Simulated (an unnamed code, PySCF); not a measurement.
Molecule: cyclobutane, C4H8, charge 0, multiplicity 1. SMILES: C1CCC1
Geometry from a B3LYP-D3(BJ)/def2-TZVP (unnamed code) optimisation:
```xyz
12

C     -0.0021     1.0817     0.1209
C      0.0007    -1.0808     0.1288
C     -1.0806    -0.0019    -0.1307
C      1.0820     0.0010    -0.1189
H      0.0003     1.9568    -0.5289
H     -0.0082     1.4196     1.1583
H      0.0054    -1.9605    -0.5146
H     -0.0045    -1.4112     1.1686
H     -1.9615    -0.0007     0.5111
H     -1.4091    -0.0061    -1.1712
H      1.9558     0.0045     0.5324
H      1.4217    -0.0023    -1.1558
```
Charge 0, spin multiplicity 1.

BP86/def2-SVP beside other levels, property by property. Conventions: valence correlation only; no spin-orbit coupling; atomisation electronic, to ground-state atoms; non-relativistic; UHF or UKS for open shells; dispersion terms only where a functional's name holds one. CBS(X,Y): correlation extrapolated as X^-3; Hartree-Fock from the larger set. [CCSD(T)-MP2]/basis is that difference in the basis named. Ab initio and DFT rows: single points at B3LYP-D3(BJ) geometries (unnamed code), with unscaled harmonic terms from B3LYP/6-31G* at its own minima, enthalpies of formation by atomisation with measured atoms.

Measured values: G2/97 table in ASE (Curtiss et al.); they hold spin-orbit and core effects, anharmonicity. Coupled cluster (unnamed code) is a level with limits of its own, used here on species with T1 under 0.025 (0.045 for open shells) and stable references: (a) RI-MP2/CBS(cc-pVTZ,cc-pVQZ)+[CCSD(T)-MP2]/cc-pVDZ; (b) RI-MP2/CBS(cc-pVTZ,cc-pVQZ)+[CCSD(T)-MP2]/cc-pVTZ.

| property | BP86/def2-SVP (PySCF) | PBE/def2-TZVPD (unnamed code) | B3LYP-D3(BJ)/def2-TZVPD (unnamed code + dftd3) | M06-2X/def2-TZVPD (PySCF) | to compare with |
|---|---|---|---|---|---|
| atomisation energy (kcal/mol) | 1185.3 | 1166.6 | 1148.9 | 1147.0 | 1148.6 coupled cluster (b) |
| C-H bond dissociation enthalpy at 298 K, to [CH]1CCC1 + H atom (kcal/mol) | 96.0 | 93.8 | 96.6 | 98.4 | 100.9 coupled cluster (a) |
| enthalpy of formation at 298 K (kcal/mol) | -28.4 | -9.6 | 8.1 | 10.0 | 6.8 measured |

As the rows show:
- atomisation energy: BP86/def2-SVP lies 36.7 kcal/mol above coupled cluster.
- C-H bond dissociation enthalpy at 298 K, to [CH]1CCC1 + H atom: BP86/def2-SVP lies 4.9 kcal/mol below coupled cluster.
- enthalpy of formation at 298 K: BP86/def2-SVP lies 35.2 kcal/mol below the measured value.

The properties are those with a value to compare with, at most eight drawn at random. No case is left out for the size of its miss. Left out are saddle points of the reference geometry, anions that the best level run finds unbound, excited spin states, species near biochemistry, cases with under five habitual levels, runs that failed or whose electronic state is in doubt, and table entries that another table contradicts.
